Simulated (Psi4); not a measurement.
# PBE0/def2-TZVPP run of O3 (ozone)

What is the vertical singlet–triplet gap of O3 (ozone) at PBE0/def2-TZVPP? 

The results are computed with Psi4 1.11.

4 further runs of the same task are left out: 3 that didn't finish, 1 set aside as unsound or not needed.

**The experiment to reproduce.**

From NIST CCCBDB, for the gas: dipole moment 0.53 D.

How close the calculation comes is told below.

## (1) The structure to begin with

O3: 3 atoms, total charge 0, spin state singlet. SMILES: `O=[O+][O-]`. The shape is that of a PBE0-D4/def2-TZVP optimisation.

Bond lengths: O1–O2 1.238 Å, O2–O3 1.238 Å. Angles: O1–O2–O3 118.4°.

## (2) Energy and forces at PBE0/def2-TZVPP

File o3.in:

```
memory 1.6 GB

molecule m {
  0 1
  O
  O 1 R2
  O 2 R3 1 A3

  R2 = 1.237951
  R3 = 1.237944
  A3 = 118.38229
  symmetry c1
  no_reorient
  no_com
}

set {
  basis def2-TZVPP
  reference rks
  puream true
  e_convergence 1e-09
  d_convergence 1e-08
  scf_type pk
  dft_radial_points 99
  dft_spherical_points 590
}

E, wfn = gradient("pbe0", return_wfn=True)
oeprop(wfn, "WIBERG_LOWDIN_INDICES", "MULLIKEN_CHARGES", "QUADRUPOLE")
```

The run is started by

```bash
$ psi4 -n 1 o3.in o3.out
```

o3.out:

```text
[...]
  Running in c1 symmetry.
[...]
  Nuclear repulsion =   70.641652559742099
[...]
  Multiplicity = 1
[...]
  Nalpha       = 12
  Nbeta        = 12
[...]
    Number of basis functions: 93
[...]
   @RKS iter   1:  -225.15204658395044   -1.03892e-01   6.81257e-03 ADIIS/DIIS
[...]
   @RKS iter  10:  -225.27862417201345   -3.32534e-11   4.33183e-09 DIIS
[...]
    Orbital Energies [Eh]
    ---------------------
    Doubly Occupied:
       1A    -19.517310     2A    -19.325610     3A    -19.325589
       4A     -1.428716     5A     -1.147657     6A     -0.803786
       7A     -0.637072     8A     -0.626030     9A     -0.618406
      10A     -0.382289    11A     -0.368126    12A     -0.354876
[...]
  @RKS Final Energy:  -225.27862417201345
   => Energetics <=
    Nuclear Repulsion Energy =             70.6416525597420986
    One-Electron Energy =                -449.0626313642003424
    Two-Electron Energy =                 172.3564213022039553
    DFT Exchange-Correlation Energy =     -19.2140666697591911
    Empirical Dispersion Energy =           0.0000000000000000
    VV10 Nonlocal Energy =                  0.0000000000000000
    Total Energy =                       -225.2786241720134512
[...]
  -Total Gradient:
     Atom            X                  Y                   Z
    ------   -----------------  -----------------  -----------------
       1        0.000052807949    -0.000143746834     0.000000000000
       2        0.000052942319     0.000026065132    -0.000000000000
       3       -0.000106209382     0.000117407829     0.000000000000
[...]
 Multipole Moments:
 ------------------------------------------------------------------------------------
     Multipole            Electronic (a.u.)      Nuclear  (a.u.)        Total (a.u.)
 ------------------------------------------------------------------------------------
 L = 1.  Multiply by 2.5417464519 to convert [e a0] to [Debye]
 Dipole X            :         -0.2349401            0.0000000           -0.2349401
 Dipole Y            :         -0.1401154            0.0000000           -0.1401154
 Dipole Z            :         -0.0000000            0.0000000           -0.0000000
 Magnitude           :                                                    0.2735492
 L = 2.  Multiply by 1.3450342976 to convert [e a0^2] to [Debye ang]
 Quadrupole XX       :        -34.6495999           22.5923797          -12.0572202
 Quadrupole XY       :         25.5150519          -25.0462658            0.4687861
[...]
  Mulliken Charges: (a.u.)
   Center  Symbol    Alpha    Beta     Spin     Total
       1     O     4.07690  4.07690  0.00000 -0.15380
       2     O     3.84620  3.84620  0.00000  0.30760
       3     O     4.07690  4.07690  0.00000 -0.15379
   Total alpha = 12.00000, Total beta = 12.00000, Total charge = -0.00000
  Wiberg Bond Indices using Orthogonal Lowdin Orbitals:
[...]
```

Wall time 23 s (1 thread of Intel Xeon Platinum 8259CL at 2.50GHz (Skylake/Cascade Lake), shared host); peak memory 0.75 GiB.

## (3) The triplet: a single-point energy at UPBE0/def2-TZVPP

File input.dat:

```
memory 1600 MB

molecule system {
  0 3
  O      0.848700    -0.535900     0.409500
  O     -0.228900    -0.317600    -0.159400
  O     -0.619800     0.853500    -0.250100
  units angstrom
  symmetry c1
  no_reorient
  no_com
}

set {
  basis                def2-TZVPP
  reference            uks
  puream               true
  e_convergence        1e-09
  d_convergence        1e-08
  scf_type             pk
  dft_radial_points    99
  dft_spherical_points 590
  maxiter              200
}

E, wfn = energy("pbe0", return_wfn=True)
oeprop(wfn, "DIPOLE", "LOWDIN_CHARGES", "MULLIKEN_CHARGES")
```

The run is started by

```bash
$ psi4 input.dat output.dat -n 1
```

output.dat:

```text
[...]
  Running in c1 symmetry.
[...]
  Nuclear repulsion =   70.641648328371062
[...]
  Multiplicity = 3
[...]
  Nalpha       = 13
  Nbeta        = 11
[...]
    Number of basis functions: 93
[...]
   @UKS iter   1:  -225.14811128648597   -9.99566e-02   5.37986e-03 DIIS/ADIIS
[...]
   @UKS iter  16:  -225.22974027336198    1.11129e-11   4.28704e-09 DIIS
[...]
   @S^2 Observed:                2.013722957E+00
[...]
    Orbital Energies [Eh]
    ---------------------
    Alpha Occupied:
       1A    -19.482872     2A    -19.333649     3A    -19.333637
       4A     -1.433313     5A     -1.165014     6A     -0.833924
       7A     -0.660833     8A     -0.640024     9A     -0.634580
      10A     -0.428702    11A     -0.400022    12A     -0.399789
      13A     -0.301499
    Alpha Virtual:
      14A      0.101694    15A      0.179115    16A      0.292576
      17A      0.358990    18A      0.360574    19A      0.383801
      20A      0.433306    21A      0.439169    22A      0.466003
      23A      0.489513    24A      0.501078    25A      0.550730
[...]
  @UKS Final Energy:  -225.22974027336198
   => Energetics <=
    Nuclear Repulsion Energy =             70.6416483283710619
    One-Electron Energy =                -449.1685432454479496
    Two-Electron Energy =                 172.5490689459640521
    DFT Exchange-Correlation Energy =     -19.2519143022491477
    Empirical Dispersion Energy =           0.0000000000000000
    VV10 Nonlocal Energy =                  0.0000000000000000
    Total Energy =                       -225.2297402733619833
[...]
 Multipole Moments:
 ------------------------------------------------------------------------------------
     Multipole            Electronic (a.u.)      Nuclear  (a.u.)        Total (a.u.)
 ------------------------------------------------------------------------------------
 L = 1.  Multiply by 2.5417464519 to convert [e a0] to [Debye]
 Dipole X            :         -0.1033787            0.0000000           -0.1033787
 Dipole Y            :         -0.1434017            0.0000000           -0.1434017
 Dipole Z            :         -0.0719863            0.0000000           -0.0719863
 Magnitude           :                                                    0.1908749
[...]
  Mulliken Charges: (a.u.)
   Center  Symbol    Alpha    Beta     Spin     Total
       1     O     4.43815  3.69531  0.74284 -0.13345
       2     O     4.12370  3.60940  0.51430  0.26690
       3     O     4.43815  3.69529  0.74286 -0.13344
   Total alpha = 13.00000, Total beta = 11.00000, Total charge = -0.00000
  Lowdin Charges: (a.u.)
   Center  Symbol    Alpha    Beta     Spin     Total
       1     O     4.38890  3.69060  0.69830 -0.07950
       2     O     4.22219  3.61881  0.60338  0.15899
       3     O     4.38890  3.69059  0.69832 -0.07949
[...]
```

Run time: 23 s. Hardware: 1 thread of Intel Xeon Platinum 8259CL at 2.50GHz (Skylake/Cascade Lake), shared host; peak memory 0.74 GiB.

## (4) Summary of results

At PBE0/def2-TZVPP:

```
                                        quantity          value
                           singlet: total energy  -225.27862 Eh
                          singlet: dipole moment         0.70 D
                            singlet: HOMO energy       -9.66 eV
                            singlet: LUMO energy       -4.81 eV
                          singlet: HOMO–LUMO gap        4.84 eV
               singlet: largest force on an atom     0.008 eV/Å
                           triplet: total energy  -225.22974 Eh
                          triplet: dipole moment         0.49 D
     triplet: HOMO energy (highest over α and β)       -8.20 eV
      triplet: LUMO energy (lowest over α and β)       -6.02 eV
                                   triplet: ⟨S²⟩          2.014
vertical energy of the triplet above the singlet       1.330 eV
```

**Reading.** At this shape the triplet lies 1.33 eV (31 kcal/mol) above the singlet. At PBE0/def2-TZVPP: Experiment gives 0.53 D for the dipole moment (NIST CCCBDB), so the computed value is 0.17 D (31 %) too high.
